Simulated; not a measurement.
**Computed properties of CsPbI₃**

CsPbI3:
```xyz
5
Lattice="6.1319 0.0000 0.0000 0.0000 6.1319 0.0000 0.0000 0.0000 6.1319" Properties=species:S:1:pos:R:3 pbc="T T T"
Cs     3.0660     3.0660     3.0660
Pb     0.0000     0.0000     0.0000
I      0.0000     0.0000     3.0660
I      3.0660     0.0000     0.0000
I      0.0000     3.0660     0.0000
```

Space group Pm-3m (No. 221), cubic perovskite; conventional cell a = 6.132 Å, b = 6.132 Å, c = 6.132 Å, α = 90.00°, β = 90.00°, γ = 90.00°.

Method: LDA (plane waves, PAW). The cell and atoms are relaxed at this level. Other levels are named where they apply.

**Cell and energy**

- Volume per atom = 46.11 Å³
- Density = 5.19 g/cm³
- Formation energy from the elements (no fitted shifts) = -0.95 eV/atom

**Electronic structure**

* **Band gap**: 0.99 eV (direct)
* **Valence-band maximum**: at R
* **Conduction-band minimum**: at R
* **Hole effective mass**: 0.089 mₑ (isotropic)

**Mechanics**

Bulk modulus (Birch–Murnaghan fit): 20.4 GPa
Pressure derivative B′: 4.7
Elastic constants (relaxed ions, GPa): C11 = 51.0, C12 = 5.1, C44 = 3.5
Mechanical stability: stable (all eigenvalues of C positive)
Hill bulk and shear moduli: 20.4 and 8.3 GPa
Young's modulus: 21.8 GPa
Poisson's ratio: 0.32
Debye temperature from the elastic constants: 117 K

**Phonons**

* **Highest zone-centre frequency (without LO–TO term)**: 103 cm⁻¹
* **Zone-centre stability**: unstable, softest mode 16i cm⁻¹

Measured values beside these (the calculation is for a static lattice, so differences also hold thermal and zero-point effects unless the basis says static lattice):

| quantity | measured | LDA | basis and source |
|---|---|---|---|
| a (Å) | 6.289 | 6.132 | high temperature; as given in Mikhail O. Nestoklon, Erik Kirstein, Dmitri R. Yakovlev et al., Nano Letters (2023), arXiv:2305.10586 |

This is a known high-temperature phase of the composition, computed here at zero pressure and temperature. The LDA relaxation kept the symmetry of its start; phonons show weakly imaginary modes. The references are the lowest solids computed at this level, not always the standard phases. Scalar-relativistic: spin–orbit coupling is off unless named, which matters more the heavier the elements.

Potentials: the later of the program's two PAW sets.
